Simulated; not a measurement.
La2O3 (La2O3 or Ni2Al3 type, space group No. 164) is relaxed with r²SCAN in a plane-wave PAW code. What lattice parameters of the conventional cell result?

a = 3.935 Å, c = 6.126 Å.

Give the free coordinates with the occupied sites.

In one choice of origin and axes:

| atom | site | symmetry | x | y | z |
|---|---|---|---|---|---|
| La | 2d | 3m. | 0.3333 | 0.6667 | 0.2461 |
| O | 1a | -3m. | 0.0000 | 0.0000 | 0.0000 |
| O | 2d | 3m. | 0.6667 | 0.3333 | 0.3539 |

Is it a metal or does it have a gap at this level?

A gap of 4.23 eV, indirect.

Measured, for comparison: gap (eV) 5.50 [optical gap; temperature not stated; phase assumed; as given in arXiv:1208.0503] against 4.23; a (Å) 3.934 [room temperature; 300 K; as given in Juan A. Santana, Jaron T. Krogel, Paul R. C. Kent et al., The Journal of Chemical Physics (2016), arXiv:1608.06321] against 3.935; c (Å) 6.130 [temperature not stated; as given in arXiv:1107.4261] against 6.126. The calculation is for a static lattice.

Space group P-3m1 (La2O3 or Ni2Al3 type). The cell was relaxed with r²SCAN under the symmetry of its start; phonons on a q-mesh show no instability. Scalar-relativistic: spin–orbit coupling is off unless named, which matters more the heavier the elements.

Potentials: the later of the program's two PAW sets.
